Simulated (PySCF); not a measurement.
# Ethane, 1,1-dichloro- (C2H4Cl2): electronic excitations at several levels of theory

How much do the electronic excitations of Ethane, 1,1-dichloro- (C2H4Cl2) (`CC(Cl)Cl`) depend on the level of theory, and what does each level cost?

The runs use PySCF 2.14.0, with density-fitted response routines of our own; the level of theory stands in each step. All values are computed, except where a source is named. Atoms count from 0, in the outputs and in this text.

**What was measured.**

From NIST CCCBDB Release 22 (SRD 101), experimental dipoles, for the gas: dipole moment 2.06 D.

NIST CCCBDB Release 22 (SRD 101), experimental polarizabilities reports, for the gas: polarisability 8.161 Å³.

The runs below are set against these values where they give the same quantity.

## (1) Starting geometry

8 atoms, charge 0, multiplicity 1; geometry from: MMFF94s. The atoms were then displaced at random by about 0.03 Å, so the start is not that level's minimum.

Bonds of the start (Å): C0–C1 1.46, C1–Cl2 1.76, C1–Cl3 1.82, C0–H4 1.16, C0–H5 1.02, C0–H6 1.15, C1–H7 1.10.

## (2) Geometry optimisation at PBE0-D3(BJ)/def2-SVP

Job settings and geometry (Å):

```
{"job": {"xc": "PBE0", "basis": "def2-SVP", "d3": "d3bj", "grid": 1, "shake": 0.03, "kind": "geom"}, "charge": 0, "multiplicity": 1}
C     -0.715990    -0.325220    -0.013430
C      0.647280     0.177030     0.149880
Cl     1.691100    -0.858270    -0.815880
Cl     0.961190     1.892600    -0.355050
H     -1.102080    -0.201110    -1.104640
H     -0.924940    -1.271070     0.292970
H     -1.424310     0.368300     0.570980
H      1.005980     0.132070     1.191480
```

Command:

```
OMP_NUM_THREADS=1 python probes_run.py task.json out
```

One launch serves the whole session: the jobs run in the order shown.

The program printed:

```text
step   0  E = -998.26478818  max force = 0.104570
step   1  E = -998.27785095  max force = 0.019480
step   2  E = -998.28007108  max force = 0.007527
step   3  E = -998.28033330  max force = 0.001024
step   4  E = -998.28040586  max force = 0.001393
step   5  E = -998.28048348  max force = 0.002383
step   6  E = -998.28050212  max force = 0.001253
step   7  E = -998.28050451  max force = 0.000238
optimisation converged
```

Wall time 16 s (1 thread of Arm Neoverse V1, shared host); peak memory 0.35 GiB.

Relaxation path:

```tsv
step	energy from step 0 (eV)	largest force component (eV/Å)
0	0.0000	5.3772
1	-0.3555	1.0017
2	-0.4159	0.3871
3	-0.4230	0.0527
4	-0.4250	0.0716
5	-0.4271	0.1225
6	-0.4276	0.0644
7	-0.4277	0.0122
```

Close pairs (by a distance rule), those that changed most:

```tsv
bond	before (Å)	after (Å)	change (Å)
C0–H5	1.016	1.099	+0.083
C0–H4	1.164	1.099	-0.065
C0–H6	1.151	1.100	-0.051
C0–C1	1.462	1.506	+0.044
C1–Cl3	1.816	1.783	-0.032
C1–Cl2	1.759	1.784	+0.025
C1–H7	1.103	1.097	-0.006
```

The next job starts from the end point, and lists it.

```tsv
at the end point	value
point group (found at 0.08 Å tolerance)	Cs
rotational constants (GHz, main isotopes)	6.478, 3.183, 2.263
dipole moment (D)	2.00
```

## (3) TDDFT and polarisability: PBE0/def2-SVP

Job settings and geometry (Å):

```
{"job": {"kind": "uv", "xc": "PBE0", "basis": "def2-SVP"}, "charge": 0, "multiplicity": 1}
C     -0.757054    -0.258983    -0.156994
C      0.629932     0.176433     0.237403
Cl     1.856768    -0.912218    -0.464683
Cl     0.929117     1.862803    -0.259227
H     -0.871668    -0.212697    -1.248821
H     -0.932155    -1.291493     0.177707
H     -1.501634     0.403152     0.308278
H      0.784924     0.147333     1.322650
```

Level: TDDFT PBE0/def2-SVP, vertical, gas phase, core orbitals frozen in the response.

The program printed:

```text
coarse grid: 7904 points
cycle   1  E = -998.1330921867  dE =  2.522e-01  |g| = 3.853e-01  |ddm| = 2.715e+00
cycle   2  E = -998.0967303698  dE =  3.636e-02  |g| = 5.617e-01  |ddm| = 9.461e-01
cycle   3  E = -998.1720187125  dE = -7.529e-02  |g| = 5.614e-02  |ddm| = 5.546e-01
cycle   4  E = -998.1727475533  dE = -7.288e-04  |g| = 1.788e-02  |ddm| = 6.611e-02
cycle   5  E = -998.1728267948  dE = -7.924e-05  |g| = 4.503e-03  |ddm| = 2.202e-02
cycle   6  E = -998.1728320063  dE = -5.212e-06  |g| = 3.753e-04  |ddm| = 6.126e-03
final grid: 67400 points
cycle   7  E = -998.2745959350  dE = -1.241e-05  |g| = 5.173e-03  |ddm| = 1.485e-02
cycle   8  E = -998.2745918370  dE =  4.098e-06  |g| = 6.548e-03  |ddm| = 1.039e-02
cycle   9  E = -998.2746027664  dE = -1.093e-05  |g| = 8.946e-04  |ddm| = 6.298e-03
cycle  10  E = -998.2746029634  dE = -1.970e-07  |g| = 1.390e-04  |ddm| = 1.117e-03
cycle  11  E = -998.2746029680  dE = -4.644e-09  |g| = 2.364e-05  |ddm| = 1.580e-04
cycle  12  E = -998.2746029682  dE = -1.392e-10  |g| = 4.296e-06  |ddm| = 3.015e-05
converged SCF energy = -998.2746029682

Static polarisability (au): isotropic 39.813, principal 30.721 40.391 48.326

Singlet excitations
state   eV       nm        f      main configurations
  1   7.3678    168.3   0.00094   H-1->L 0.97
  2   7.5036    165.2   0.01629   H->L 0.92
  3   7.8151    158.6   0.00038   H-2->L 0.80, H-1->L+1 0.19
  4   8.0368    154.3   0.00175   H-3->L 0.58, H->L+1 0.40
  5   8.2587    150.1   0.00050   H-1->L+1 0.80, H-2->L 0.19
  6   8.3437    148.6   0.00013   H->L+1 0.59, H-3->L 0.41
  7   8.7607    141.5   0.00453   H-2->L+1 0.97
  8   9.1513    135.5   0.02578   H-3->L+1 0.45, H->L+2 0.44
  9   9.1940    134.9   0.02528   H-1->L+2 0.96
 10   9.2399    134.2   0.05167   H->L+2 0.54, H-3->L+1 0.37

Triplet excitations (Tamm-Dancoff, eV): 6.6046 6.6517 6.9277 7.1256
```

Run time: 4.5 s. Hardware: 1 thread of Arm Neoverse V1, shared host; peak memory 0.41 GiB.

The orbitals next to the gap, with their largest atomic shares:

```tsv
orbital	eV	atoms
HOMO−3	-9.14	Cl3 44 %, Cl2 44 %, C1 5 %
HOMO−2	-8.95	Cl3 49 %, Cl2 48 %
HOMO−1	-8.45	Cl2 41 %, Cl3 40 %, C1 6 %
HOMO	-8.43	Cl2 49 %, Cl3 49 %
LUMO	0.65	C1 39 %, Cl2 24 %, Cl3 24 %
LUMO+1	1.42	C1 44 %, Cl3 21 %, Cl2 21 %
LUMO+2	2.01	H7 32 %, H6 17 %, H5 17 %
```

With each of the 10 states as a Gaussian band of 0.4 eV half-width at 1/e, the curve within the window shown has maxima at 165 nm (ε 710), 135 nm (ε 4,200) L/(mol cm). Beyond the last state computed it falls off for lack of states. The curve at chosen wavelengths:

| nm | ε (L/mol/cm) |
| --- | --- |
| 130 | 2087 |
| 132 | 3328 |
| 134 | 4105 |
| 136 | 4017 |
| 138 | 3200 |
| 141 | 1650 |
| 143 | 906 |
| 145 | 469 |
| 147 | 255 |
| 149 | 170 |
| 151 | 155 |
| 153 | 184 |
| 155 | 248 |
| 158 | 403 |
| 160 | 528 |
| 162 | 638 |
| 164 | 705 |
| 166 | 708 |
| 168 | 649 |
| 170 | 544 |
| 172 | 420 |
| 175 | 246 |
| 177 | 158 |
| 179 | 95 |
| 181 | 53 |
| 183 | 29 |

Further results of this job:

```tsv
property	computed	measured
dipole moment (D)	2.00	2.06
polarisability (Å³)	5.90	8.16
HOMO–LUMO gap (eV)	9.08	–
−ε(HOMO) (eV)	8.43	–
```

Measured: gas; NIST CCCBDB Release 22 (SRD 101), experimental dipoles; gas; NIST CCCBDB Release 22 (SRD 101), experimental polarizabilities.

## (4) Ultraviolet spectrum: PBE0/def2-TZVP

Same as in step 3 but for these lines:

```diff
@@ -1,2 +1,2 @@
-{"job": {"kind": "uv", "xc": "PBE0", "basis": "def2-SVP"}, "charge": 0, "multiplicity": 1}
+{"job": {"kind": "uv", "xc": "PBE0", "basis": "def2-TZVP"}, "charge": 0, "multiplicity": 1}
 C     -0.757054    -0.258983    -0.156994
```

With the program's defaults for keys left out, this is: TDDFT PBE0/def2-TZVP, vertical, gas phase, core orbitals frozen in the response.

The program printed:

```text
coarse grid: 7904 points
cycle   1  E = -998.6477436004  dE =  2.747e-01  |g| = 3.754e-01  |ddm| = 2.006e+00
cycle   2  E = -998.6186076148  dE =  2.914e-02  |g| = 5.371e-01  |ddm| = 6.391e-01
cycle   3  E = -998.6825758229  dE = -6.397e-02  |g| = 6.717e-02  |ddm| = 3.453e-01
cycle   4  E = -998.6834879232  dE = -9.121e-04  |g| = 2.992e-02  |ddm| = 6.638e-02
cycle   5  E = -998.6837029849  dE = -2.151e-04  |g| = 4.259e-03  |ddm| = 2.098e-02
cycle   6  E = -998.6837072892  dE = -4.304e-06  |g| = 1.556e-03  |ddm| = 5.008e-03
final grid: 67400 points
cycle   7  E = -998.6801287695  dE = -3.133e-05  |g| = 6.208e-03  |ddm| = 2.955e-02
cycle   8  E = -998.6801231739  dE =  5.596e-06  |g| = 7.571e-03  |ddm| = 8.899e-03
cycle   9  E = -998.6801370243  dE = -1.385e-05  |g| = 1.349e-03  |ddm| = 5.255e-03
cycle  10  E = -998.6801373982  dE = -3.739e-07  |g| = 2.664e-04  |ddm| = 1.001e-03
cycle  11  E = -998.6801374140  dE = -1.583e-08  |g| = 4.940e-05  |ddm| = 1.839e-04
cycle  12  E = -998.6801374146  dE = -5.441e-10  |g| = 8.538e-06  |ddm| = 4.693e-05
converged SCF energy = -998.6801374146

Static polarisability (au): isotropic 48.902, principal 38.899 49.428 58.379

Singlet excitations
state   eV       nm        f      main configurations
  1   6.9634    178.1   0.00045   H-1->L 0.97
  2   7.0701    175.4   0.02150   H->L 0.94
  3   7.4279    166.9   0.00100   H-2->L 0.85, H-1->L+1 0.13
  4   7.6630    161.8   0.00636   H-3->L 0.77, H->L+1 0.21
  5   8.0180    154.6   0.00039   H-1->L+1 0.86, H-2->L 0.13
  6   8.0718    153.6   0.00017   H->L+1 0.77, H-3->L 0.22
  7   8.5339    145.3   0.01024   H-2->L+1 0.95
  8   8.7566    141.6   0.00020   H->L+2 0.78, H-3->L+1 0.17
  9   8.7652    141.5   0.02106   H-1->L+2 0.93
 10   8.8916    139.4   0.07778   H-3->L+1 0.67, H->L+2 0.20

Triplet excitations (Tamm-Dancoff, eV): 6.2256 6.2880 6.5919 6.7703
```

It took 11 s on 1 thread of Arm Neoverse V1, shared host; peak memory 0.67 GiB.

This run: HOMO -8.63 eV, LUMO 0.05 eV; lowest singlet 6.96 eV.

## (5) TDDFT and polarisability: PBE0/aug-cc-pVDZ

Same as in step 4 but for these lines:

```diff
@@ -1,2 +1,2 @@
-{"job": {"kind": "uv", "xc": "PBE0", "basis": "def2-TZVP"}, "charge": 0, "multiplicity": 1}
+{"job": {"kind": "uv", "xc": "PBE0", "basis": "aug-cc-pVDZ"}, "charge": 0, "multiplicity": 1}
 C     -0.757054    -0.258983    -0.156994
```

With the program's defaults for keys left out, this is: TDDFT PBE0/aug-cc-pVDZ, vertical, gas phase, core orbitals frozen in the response.

The program printed:

```text
coarse grid: 7904 points
cycle   1  E = -998.5924223831  dE =  3.076e-01  |g| = 3.646e-01  |ddm| = 5.213e+00
cycle   2  E = -998.5612792384  dE =  3.114e-02  |g| = 5.268e-01  |ddm| = 1.519e+00
cycle   3  E = -998.6276314311  dE = -6.635e-02  |g| = 6.151e-02  |ddm| = 8.433e-01
cycle   4  E = -998.6285579980  dE = -9.266e-04  |g| = 1.794e-02  |ddm| = 1.393e-01
cycle   5  E = -998.6286391994  dE = -8.120e-05  |g| = 4.309e-03  |ddm| = 3.852e-02
cycle   6  E = -998.6286443944  dE = -5.195e-06  |g| = 5.332e-04  |ddm| = 1.027e-02
final grid: 67400 points
cycle   7  E = -998.6473501520  dE = -1.061e-05  |g| = 5.854e-03  |ddm| = 7.951e-02
cycle   8  E = -998.6473429994  dE =  7.153e-06  |g| = 7.873e-03  |ddm| = 2.552e-02
cycle   9  E = -998.6473588813  dE = -1.588e-05  |g| = 1.010e-03  |ddm| = 1.372e-02
cycle  10  E = -998.6473591433  dE = -2.620e-07  |g| = 1.442e-04  |ddm| = 1.758e-03
cycle  11  E = -998.6473591484  dE = -5.028e-09  |g| = 2.536e-05  |ddm| = 3.185e-04
cycle  12  E = -998.6473591485  dE = -1.683e-10  |g| = 6.702e-06  |ddm| = 6.556e-05
converged SCF energy = -998.6473591485

Static polarisability (au): isotropic 54.705, principal 45.040 55.250 63.825

Singlet excitations
state   eV       nm        f      main configurations
  1   6.8724    180.4   0.00047   H-1->L 0.77, H-1->L+1 0.19
  2   6.9609    178.1   0.01817   H->L 0.78, H->L+1 0.16
  3   7.3371    169.0   0.00087   H-2->L 0.67, H-2->L+1 0.18, H-1->L+3 0.12
  4   7.5721    163.7   0.00281   H-3->L 0.57, H->L+3 0.23, H-3->L+1 0.13
  5   7.6051    163.0   0.03632   H-1->L+1 0.70, H-1->L 0.20
  6   7.6216    162.7   0.02858   H->L+1 0.77, H->L 0.18
  7   7.8532    157.9   0.00005   H-1->L+3 0.79, H-2->L 0.17
  8   7.9104    156.7   0.00423   H->L+3 0.71, H-3->L 0.24
  9   8.1278    152.5   0.01052   H-2->L+1 0.71, H-2->L 0.12
 10   8.2613    150.1   0.01724   H-1->L+2 0.91

Triplet excitations (Tamm-Dancoff, eV): 6.2351 6.2837 6.6135 6.7933
```

Wall time 9.2 s (1 thread of Arm Neoverse V1, shared host); peak memory 0.53 GiB.

This run: HOMO -8.69 eV, LUMO -0.26 eV; lowest singlet 6.87 eV.

## (6) Ultraviolet spectrum: PBE0/aug-cc-pVTZ

Same as in step 5 but for these lines:

```diff
@@ -1,2 +1,2 @@
-{"job": {"kind": "uv", "xc": "PBE0", "basis": "aug-cc-pVDZ"}, "charge": 0, "multiplicity": 1}
+{"job": {"kind": "uv", "xc": "PBE0", "basis": "aug-cc-pVTZ"}, "charge": 0, "multiplicity": 1}
 C     -0.757054    -0.258983    -0.156994
```

With the program's defaults for keys left out, this is: TDDFT PBE0/aug-cc-pVTZ, vertical, gas phase, core orbitals frozen in the response.

The program printed:

```text
coarse grid: 7904 points
cycle   1  E = -998.6453433290  dE =  2.824e-01  |g| = 3.746e-01  |ddm| = 5.190e+00
cycle   2  E = -998.6154871556  dE =  2.986e-02  |g| = 5.395e-01  |ddm| = 1.300e+00
cycle   3  E = -998.6805288004  dE = -6.504e-02  |g| = 6.592e-02  |ddm| = 7.157e-01
cycle   4  E = -998.6814584295  dE = -9.296e-04  |g| = 2.706e-02  |ddm| = 1.396e-01
cycle   5  E = -998.6816367565  dE = -1.783e-04  |g| = 4.400e-03  |ddm| = 4.287e-02
cycle   6  E = -998.6816415586  dE = -4.802e-06  |g| = 1.067e-03  |ddm| = 8.273e-03
final grid: 67400 points
cycle   7  E = -998.6946283451  dE = -4.283e-05  |g| = 6.043e-03  |ddm| = 2.140e-01
cycle   8  E = -998.6946225704  dE =  5.775e-06  |g| = 7.653e-03  |ddm| = 2.224e-02
cycle   9  E = -998.6946368123  dE = -1.424e-05  |g| = 1.198e-03  |ddm| = 1.188e-02
cycle  10  E = -998.6946371432  dE = -3.309e-07  |g| = 2.181e-04  |ddm| = 1.583e-03
cycle  11  E = -998.6946371532  dE = -1.003e-08  |g| = 5.984e-05  |ddm| = 4.209e-04
cycle  12  E = -998.6946371541  dE = -8.331e-10  |g| = 9.205e-06  |ddm| = 1.128e-04
converged SCF energy = -998.6946371541

Static polarisability (au): isotropic 55.721, principal 46.152 56.297 64.714

Singlet excitations
state   eV       nm        f      main configurations
  1   6.8231    181.7   0.00036   H-1->L 0.76, H-1->L+1 0.19
  2   6.9121    179.4   0.01711   H->L 0.77, H->L+1 0.16
  3   7.2855    170.2   0.00083   H-2->L 0.65, H-2->L+1 0.17, H-1->L+3 0.13
  4   7.5127    165.0   0.00337   H-3->L 0.58, H->L+3 0.23, H-3->L+1 0.14
  5   7.5811    163.5   0.03485   H-1->L+1 0.71, H-1->L 0.21
  6   7.5996    163.1   0.02873   H->L+1 0.76, H->L 0.18
  7   7.8136    158.7   0.00001   H-1->L+3 0.78, H-2->L 0.18
  8   7.8689    157.6   0.00412   H->L+3 0.71, H-3->L 0.24
  9   8.1006    153.1   0.00897   H-2->L+1 0.69, H-2->L 0.12, H-1->L+4 0.09
 10   8.2128    151.0   0.01744   H-1->L+2 0.90

Triplet excitations (Tamm-Dancoff, eV): 6.1614 6.2181 6.5354 6.7073
```

Run time: 27 s. Hardware: 1 thread of Arm Neoverse V1, shared host; peak memory 0.95 GiB.

This run: HOMO -8.69 eV, LUMO -0.29 eV; lowest singlet 6.82 eV.

## (7) Ultraviolet spectrum: PBE0/def2-TZVPD

Same as in step 6 but for these lines:

```diff
@@ -1,2 +1,2 @@
-{"job": {"kind": "uv", "xc": "PBE0", "basis": "aug-cc-pVTZ"}, "charge": 0, "multiplicity": 1}
+{"job": {"kind": "uv", "xc": "PBE0", "basis": "def2-TZVPD"}, "charge": 0, "multiplicity": 1}
 C     -0.757054    -0.258983    -0.156994
```

With the program's defaults for keys left out, this is: TDDFT PBE0/def2-TZVPD, vertical, gas phase, core orbitals frozen in the response.

The program printed:

```text
coarse grid: 7904 points
cycle   1  E = -998.6496009961  dE =  2.760e-01  |g| = 3.748e-01  |ddm| = 2.221e+00
cycle   2  E = -998.6205096574  dE =  2.909e-02  |g| = 5.361e-01  |ddm| = 7.630e-01
cycle   3  E = -998.6842906065  dE = -6.378e-02  |g| = 6.723e-02  |ddm| = 4.091e-01
cycle   4  E = -998.6852004748  dE = -9.099e-04  |g| = 3.041e-02  |ddm| = 7.484e-02
cycle   5  E = -998.6854231856  dE = -2.227e-04  |g| = 4.038e-03  |ddm| = 3.011e-02
cycle   6  E = -998.6854270293  dE = -3.844e-06  |g| = 1.676e-03  |ddm| = 6.775e-03
final grid: 67400 points
cycle   7  E = -998.6818498127  dE = -3.250e-05  |g| = 6.256e-03  |ddm| = 1.202e-01
cycle   8  E = -998.6818439638  dE =  5.849e-06  |g| = 7.683e-03  |ddm| = 1.150e-02
cycle   9  E = -998.6818582740  dE = -1.431e-05  |g| = 1.339e-03  |ddm| = 6.318e-03
cycle  10  E = -998.6818586424  dE = -3.684e-07  |g| = 2.715e-04  |ddm| = 1.202e-03
cycle  11  E = -998.6818586589  dE = -1.646e-08  |g| = 5.006e-05  |ddm| = 2.451e-04
cycle  12  E = -998.6818586594  dE = -5.630e-10  |g| = 9.195e-06  |ddm| = 7.646e-05
converged SCF energy = -998.6818586594

Static polarisability (au): isotropic 55.814, principal 46.234 56.367 64.841

Singlet excitations
state   eV       nm        f      main configurations
  1   6.7605    183.4   0.00025   H-1->L 0.96
  2   6.8496    181.0   0.01885   H->L 0.93
  3   7.2178    171.8   0.00090   H-2->L 0.83, H-1->L+2 0.13
  4   7.4489    166.4   0.00481   H-3->L 0.72, H->L+2 0.23
  5   7.7740    159.5   0.00010   H-1->L+2 0.79, H-2->L 0.14
  6   7.8092    158.8   0.01059   H->L+2 0.46, H-1->L+1 0.31, H-3->L 0.18
  7   7.8471    158.0   0.03359   H-1->L+1 0.58, H->L+2 0.23
  8   7.8484    158.0   0.03054   H->L+1 0.88
  9   8.2891    149.6   0.00526   H-2->L+2 0.90
 10   8.3295    148.8   0.00578   H-2->L+1 0.83, H-1->L+4 0.11

Triplet excitations (Tamm-Dancoff, eV): 6.0781 6.1403 6.4488 6.6214
```

Wall time 16 s (1 thread of Arm Neoverse V1, shared host); peak memory 0.82 GiB.

In short: HOMO -8.68 eV, LUMO -0.29 eV; lowest singlet 6.76 eV.

## (8) TDDFT and polarisability: PBE0/6-31+G*

Same as in step 7 but for these lines:

```diff
@@ -1,2 +1,2 @@
-{"job": {"kind": "uv", "xc": "PBE0", "basis": "def2-TZVPD"}, "charge": 0, "multiplicity": 1}
+{"job": {"kind": "uv", "xc": "PBE0", "basis": "6-31+G*"}, "charge": 0, "multiplicity": 1}
 C     -0.757054    -0.258983    -0.156994
```

Method: TDDFT PBE0/6-31+G*, vertical, gas phase, core orbitals frozen in the response.

The program printed:

```text
coarse grid: 7904 points
cycle   1  E = -998.5877103395  dE =  2.999e-01  |g| = 3.710e-01  |ddm| = 2.633e+00
cycle   2  E = -998.5594159625  dE =  2.829e-02  |g| = 5.216e-01  |ddm| = 1.039e+00
cycle   3  E = -998.6251608008  dE = -6.574e-02  |g| = 5.568e-02  |ddm| = 5.584e-01
cycle   4  E = -998.6259053293  dE = -7.445e-04  |g| = 1.791e-02  |ddm| = 1.113e-01
cycle   5  E = -998.6259859129  dE = -8.058e-05  |g| = 3.962e-03  |ddm| = 3.199e-02
cycle   6  E = -998.6259903720  dE = -4.459e-06  |g| = 5.232e-04  |ddm| = 1.034e-02
final grid: 67400 points
cycle   7  E = -998.5866797659  dE = -9.415e-06  |g| = 5.699e-03  |ddm| = 3.843e-02
cycle   8  E = -998.5866738977  dE =  5.868e-06  |g| = 7.494e-03  |ddm| = 1.565e-02
cycle   9  E = -998.5866883115  dE = -1.441e-05  |g| = 8.484e-04  |ddm| = 9.936e-03
cycle  10  E = -998.5866884969  dE = -1.855e-07  |g| = 1.275e-04  |ddm| = 1.120e-03
cycle  11  E = -998.5866885008  dE = -3.851e-09  |g| = 2.600e-05  |ddm| = 2.179e-04
cycle  12  E = -998.5866885010  dE = -1.710e-10  |g| = 6.477e-06  |ddm| = 7.380e-05
converged SCF energy = -998.5866885010

Static polarisability (au): isotropic 47.238, principal 37.708 47.095 56.911

Singlet excitations
state   eV       nm        f      main configurations
  1   6.8848    180.1   0.00028   H-1->L 0.97
  2   6.9648    178.0   0.02002   H->L 0.94
  3   7.3234    169.3   0.00131   H-2->L 0.87, H-1->L+2 0.11
  4   7.5867    163.4   0.00351   H-3->L 0.77, H->L+2 0.21
  5   7.8977    157.0   0.00008   H-1->L+2 0.86, H-2->L 0.11
  6   7.9310    156.3   0.00138   H->L+2 0.74, H-3->L 0.21
  7   8.0167    154.7   0.04326   H-1->L+1 0.87
  8   8.0234    154.5   0.02703   H->L+1 0.93
  9   8.3958    147.7   0.00211   H-2->L+2 0.94
 10   8.4958    145.9   0.00311   H-2->L+1 0.85

Triplet excitations (Tamm-Dancoff, eV): 6.2057 6.2615 6.5664 6.7488
```

Wall time 5.3 s (1 thread of Arm Neoverse V1, shared host); peak memory 0.44 GiB.

This run: HOMO -8.72 eV, LUMO -0.23 eV; lowest singlet 6.88 eV.

## (9) Side by side: electronic excitations

Excitations and ground-state properties, with basis size and wall time:

```tsv
run	lowest singlet (eV)	brightest (eV)	f	gap (eV)	α (Å³)	μ (D)	functions	time
PBE0/def2-SVP	7.37	9.24	0.052	9.08	5.90	2.00	84	4.5 s
PBE0/def2-TZVP	6.96	8.89	0.078	8.67	7.25	2.06	160	11 s
PBE0/aug-cc-pVDZ	6.87	7.61	0.036	8.43	8.11	2.13	136	9.2 s
PBE0/aug-cc-pVTZ	6.82	7.58	0.035	8.40	8.26	2.10	284	27 s
PBE0/def2-TZVPD	6.76	7.85	0.034	8.40	8.27	2.08	202	16 s
PBE0/6-31+G*	6.88	8.02	0.043	8.49	7.00	2.25	88	5.3 s
```

Measured dipole: 2.06 D (gas; NIST CCCBDB Release 22 (SRD 101), experimental dipoles).

Measured polarisability: 8.16 Å³ (gas; NIST CCCBDB Release 22 (SRD 101), experimental polarizabilities).

## (10) Results

| quantity | value |
| --- | --- |
| point group | Cs |
| rotational constants (main isotopes) | 6.48, 3.18, 2.26 GHz |
| lowest singlet (PBE0/def2-SVP) | 7.37 eV (168 nm), f = 0.001 |
| brightest single state of those computed | state 10, 9.24 eV, f = 0.052 |
| lowest triplet | 6.60 eV |
| range of the lowest singlet | 6.76 to 7.37 eV |

In words: Single values in the summary come from the first run of each kind that ended normally (PBE0/def2-SVP), which need not be the best level. The start was shaken at random, so part of the energy gained undoes that. The optimisation took 7 steps and gained 0.428 eV; among the close pairs (by a distance rule), C0–H5 changed most, from 1.016 to 1.099 Å. The first singlet state (HOMO−1→LUMO 0.97) lies at 7.37 eV and is dark; of the 10 states computed, the strongest absorption comes from state 10 at 9.24 eV (the last computed, so partners may be missing). The lowest triplet lies 0.76 eV below the lowest singlet (triplets in Tamm-Dancoff, singlets in full TDDFT). States above −ε(HOMO) lie where TDDFT describes them poorly and they hang on the basis; the brightest is among them. The basis of PBE0/def2-SVP has no diffuse functions, so Rydberg states are missing and the high states are unreliable. The dipole moment, 2.00 D, compares with 2.06 D measured. The polarisability is 28 % below the measured 8.16 Å³. The lowest singlet runs from 6.76 eV (PBE0/def2-TZVPD) to 7.37 eV (PBE0/def2-SVP), while the orbital gap spans 8.40 to 9.08 eV. The lowest state need not be the same one in every run. The runs solved for a few states only, so the brightest column depends on that window. For the measured dipole, PBE0/def2-TZVP misses least (0.00 D, 11 s) and PBE0/6-31+G* most (0.19 D, 5.3 s); the quickest, PBE0/def2-SVP, misses by 0.06 D in 4.5 s. One molecule ranks no method: errors cancel, and vibration and temperature are missing from all runs.
